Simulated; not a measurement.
PbCl₂ (Pnma, No. 62)

Computed with rVV10 (plane waves, PAW).

Settings: plane-wave cutoff 520 eV, 8×6×4 k mesh (along the axes of the cell as run), Fermi–Dirac smearing 0.01 eV, scalar-relativistic PAW data made under PBE.

Cell: relaxed at this level.

For PbCl₂ (Pnma, No. 62), the equilibrium volume per atom comes out as 26.60 Å³/atom. The bulk modulus is 32.7 GPa and the band gap is 3.64 eV. The smallest direct gap on the k points sampled is 3.78 eV and the Γ–Γ gap is 4.08 eV.

Measured, for comparison: band gap 4.86 eV (temperature not stated, not corrected to a static lattice; as tabulated in Jishi et al. (2016), arXiv:1606.03425).

Note: the bulk modulus comes from volumes at which shape and atoms were relaxed.

Spin–orbit coupling is not included; with these elements it can move the gap by several tenths of an eV or more.

Computed values are for the static lattice.

Cost on a shared machine: about 60 core-minutes (a rough figure).
